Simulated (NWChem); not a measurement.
# r2SCAN/def2-TZVPP run of NOF (nitrosyl fluoride)

What is the vertical ionisation energy of NOF (nitrosyl fluoride) at r2SCAN/def2-TZVPP? 

The calculation is run with NWChem 7.3.0.

3 further runs of the same task are left out: 3 set aside as unsound or not needed. Runs told in other sessions of the task aren't counted.

**What was measured.**

NIST CCCBDB; in doubt, as an older value, an estimate or one at odds with other calculations quotes, for the gas: dipole moment 1.81 D.

The runs below are set against these values where they give the same quantity.

### 1 The molecule

NOF: 3 atoms, total charge 0, spin state singlet. SMILES: `O=NF`. The coordinates come from a PBE0-D4/def2-TZVP relaxation.

Bond lengths: O1–N2 1.127 Å, N2–F3 1.483 Å. Angles: O1–N2–F3 110.4°.

### 2 Energy and gradient at r2SCAN/def2-TZVPP

fno.xyz reads:

```xyz
3
FNO
O      0.868350     0.242970     0.504740
N      0.148930    -0.482540     0.029910
F     -1.017290     0.239580    -0.534650
```

fno.nw reads:

```
echo
start fno
title "FNO"
memory stack 880 mb heap 220 mb global 1100 mb

geometry units angstroms noautosym nocenter noautoz
 load format xyz fno.xyz
end

basis spherical bse
 * library def2-TZVPP
end

dft
 xc r2scan
 grid fine
 convergence energy 1e-08
 iterations 100
 mulliken
end

task dft gradient
```

Launch:

```sh
$ nwchem fno.nw > fno.out
```

The log of the run:

```text
[...]
          Wavefunction type:  closed shell.
          No. of atoms     :     3
          No. of electrons :    24
[...]
          Charge           :     0
          Spin multiplicity:     1
[...]
          AO basis - number of functions:    93
[...]
              XC Information
              --------------
                      r^2SCAN Method XC Functional
               r^2SCAN metaGGA Exchange Functional  1.000
                     r^2SCAN Correlation Potential  1.000
[...]
 d= 0,ls=0.0,diis     1   -229.5608500926 -2.96D+02  2.11D-02  1.57D+00     2.5
[...]
 d= 0,ls=0.0,diis    11   -229.7167254803 -7.42D-09  7.02D-07  3.35D-08    22.3
         Total DFT energy =     -229.716725480270
      One electron energy =     -448.248919648502
           Coulomb energy =      177.779193599630
    Exchange-Corr. energy =      -25.719925941185
 Nuclear repulsion energy =       66.472926509786
[...]
      Total Density - Mulliken Population Analysis
     ---------------------------------------------
    Atom       Charge   Shell Charges
 -----------   ------   -------------------------------------------------------
    1 O    8     8.06   0.79  1.18  0.62  0.97  0.32  1.86  1.76  0.50  0.01  0.04  0.00
    2 N    7     6.73   0.82  1.15  0.67  0.85  0.35  1.31  1.19  0.24  0.02  0.11  0.01
    3 F    9     9.21   0.77  1.19  0.64  0.97  0.37  2.24  2.08  0.92  0.00  0.01  0.00
[...]
  wavefunction    = closed shell
                         DFT ENERGY GRADIENTS
    atom               coordinates                        gradient
                 x          y          z           x          y          z
   1 O       1.640944   0.459147   0.953820   -0.011437  -0.010146  -0.007399
   2 N       0.281437  -0.911868   0.056522   -0.001072   0.017035   0.001250
   3 F      -1.922399   0.452741  -1.010342    0.012509  -0.006889   0.006148
[...]
```

Wall time 38 s (1 thread of Intel Xeon Platinum 8375C at 2.90GHz (Ice Lake), shared host); peak memory 0.11 GiB.

### 3 The doublet cation: a single-point energy at U-r2SCAN/def2-TZVPP

struct.xyz reads:

```xyz
3
nitrosyl fluoride
O      0.868350     0.242970     0.504740
N      0.148930    -0.482540     0.029910
F     -1.017290     0.239580    -0.534650
```

run.py reads:

```python
from ase.io import read
from ase.calculators.nwchem import NWChem

system = read('struct.xyz')

calc = NWChem(
    label='struct',
    theory='dft',
    memory='2200 mb',
    basis='def2-TZVPP',
    basispar='spherical bse',
    charge=1,
    dft={'xc': 'r2scan', 'mult': '2', 'grid': 'fine', 'convergence': 'energy 1e-08', 'iterations': '100', 'mulliken': None},
    task='energy',
)
system.calc = calc

print(f"energy = {system.get_potential_energy():.6f} eV")
```

Launch:

```sh
$ export ASE_NWCHEM_COMMAND="nwchem PREFIX.nwi > PREFIX.nwo"
$ python run.py
```

The log of the run:

```text
energy = -6238.000385 eV
```

The calculator wrote struct.nwi:

```
title "struct"

permanent_dir struct

scratch_dir struct

start struct

geometry units angstrom nocenter noautosym noautoz
  O  8.6834999999999996e-01 2.4296999999999999e-01 5.0473999999999997e-01
  N  1.4893000000000001e-01 -4.8254000000000002e-01 2.9909999999999999e-02
  F  -1.0172900000000000e+00 2.3957999999999999e-01 -5.3464999999999996e-01
end

charge 1

memory 2200 mb

basis spherical bse noprint
   * library def2-TZVPP
end

dft
  xc r2scan
  mult 2
  grid fine
  convergence energy 1e-08
  iterations 100
  mulliken
end

task dft energy
```

struct.nwo:

```text
Northwest Computational Chemistry Package (NWChem) 7.3.0
             --------------------------------------------------------

           Job information
           ---------------

    nwchem branch   = 7.3.0
    use scalapack   = T
    input           = struct.nwi
    prefix          = struct.
    data base       = struct/struct.db
    status          = startup
    nproc           =        1

           Memory information
           ------------------

    heap     =     72089596 doubles =      550.0 Mbytes
    stack    =     72089601 doubles =      550.0 Mbytes
    global   =    144179200 doubles =     1100.0 Mbytes (distinct from heap & stack)
    total    =    288358397 doubles =     2200.0 Mbytes
    verify   = yes
    hardfail = no

           Directory information
           ---------------------

  0 permanent = struct
  0 scratch   = struct

                                NWChem Input Module
                                -------------------

                                      struct
                                      ------

 Scaling coordinates for geometry "geometry" by  1.889725989
 (inverse scale =  0.529177249)

                             Geometry "geometry" -> ""
                             -------------------------

 Output coordinates in angstroms (scale by  1.889725989 to convert to a.u.)

[... 15 lines left out ...]
            Nuclear Dipole moment (a.u.)
[... 40 lines left out ...]
  convergence criterion.
[... 16 lines left out ...]
          Convergence on density requested:  1.00D-05
[... 20 lines left out ...]
          Spatial weights used:  Erf1
[... 3 lines left out ...]
          Convergence aids based upon iterative change in
[... 80 lines left out ...]
         Total DFT energy =     -229.242287755083
[... 1 line left out ...]
           Coulomb energy =      168.560144863362
[... 1 line left out ...]
 Nuclear repulsion energy =       66.472926509786
[... 662 lines left out ...]
                     DFT Final Beta Molecular Orbital Analysis
[... 727 lines left out ...]
   alpha     71     72     73     74     75     76     77     78     79     80
    beta     71     72     74     73     75     78     76     77     79     80
 overlap   0.998  0.996  0.996  0.998  0.745  0.995  0.995  0.717  0.972  0.998

   alpha     81     82     83     84     85     86     87     88     89     90
    beta     81     83     82     84     85     86     87     88     89     90
 overlap   0.991  0.999  0.990  0.996  0.999  0.998  0.999  0.998  0.998  0.999

   alpha     91     92     93
    beta     91     92     93
 overlap   1.000  1.000  1.000

     --------------------------
     Expectation value of S2:
     --------------------------
      <S2> =      0.7636 (Exact =     0.7500)

 center of mass
 --------------
 x =  -0.12929091 y =   0.06482928 z =  -0.06423198

 moments of inertia (a.u.)
 ------------------
          52.491564378682           7.667091243869         -61.750760387115
           7.667091243869         147.358110190622           2.203131703465
         -61.750760387115           2.203131703465         132.274227252274

     Multipole analysis of the density
     ---------------------------------

     L   x y z        total         alpha         beta         nuclear
     -   - - -        -----         -----         ----         -------
     0   0 0 0      1.000000    -12.000000    -11.000000     24.000000

     1   1 0 0      0.424755      1.417613      1.211130     -2.203987
[... 8 lines of this table left out ...]
     2   0 0 2     -8.879119    -13.226628    -12.140157     16.487667

 Task  times  cpu:       24.8s     wall:       24.8s
 Total times  cpu:       24.8s     wall:       24.8s
```

Wall time 26 s (1 thread of Intel Xeon Platinum 8375C at 2.90GHz (Ice Lake), shared host); peak memory 0.11 GiB.

### 4 Summary of results

At r2SCAN/def2-TZVPP:

| quantity | value |
| --- | --- |
| singlet NOF: total energy | -229.71673 Eh |
| singlet NOF: dipole moment | 1.33 D |
| singlet NOF: HOMO energy | -8.47 eV |
| singlet NOF: LUMO energy | -4.36 eV |
| singlet NOF: HOMO–LUMO gap | 4.11 eV |
| singlet NOF: largest force on an atom | 0.880 eV/Å |
| doublet cation: total energy | -229.24229 Eh |
| doublet cation: HOMO energy (highest over α and β) | -19.52 eV |
| doublet cation: LUMO energy (lowest over α and β) | -17.33 eV |
| doublet cation: ⟨S²⟩ | 0.764 |
| vertical ionisation energy (to the doublet cation) | 12.910 eV |

The vertical ionisation energy comes to 12.91 eV (1246 kJ/mol). The largest force (singlet NOF) is 0.88 eV/Å: the shape isn't a stationary point for this species at this level. The negative HOMO energy of the first species, 8.47 eV, lies 4.44 eV below that difference. At r2SCAN/def2-TZVPP: Experiment gives 1.81 D for the dipole moment (NIST CCCBDB; in doubt, as an older value, an estimate or one at odds with other calculations), so the computed value is 0.48 D (26 %) too low. Mulliken charges (doublet cation) run from +0.14 on F3 to +0.60 on N2.
